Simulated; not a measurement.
According to plane-wave PAW PBE, Ta5Si3 in the tetragonal phase (I4/mcm; Ta on 16l, Ta on 4c, Si on 8h, Si on 4a) relaxes to a = 6.556 Å, c = 11.931 Å. Against the elements it lies at -618 meV/atom, with no fitted shifts.

Electronic character: metallic (no gap).

Measured, for comparison: ΔH_f (eV/atom) -0.39 [room temperature; 298 K; as given in Amanda Wang, Ryan Kingsbury, Matthew McDermott et al., Scientific Reports (2021), doi:10.1038/s41598-021-94550-5] against -0.62. The calculation is for a static lattice.

The first step of the workflow began from a Materials Project structure, measured or hypothetical; the Crystallography Open Database files this formula in space group No. 140, but the cells were not matched. Its standing as an ambient phase is unchecked. The cell was relaxed with PBE under the symmetry of its start; whether a distortion lowers the energy is not shown. No spin polarisation was allowed. The references are the lowest solids computed at this level, not always the standard phases. Spin–orbit coupling is left out wherever it is not named.

Potentials: the later of the program's two PAW sets.
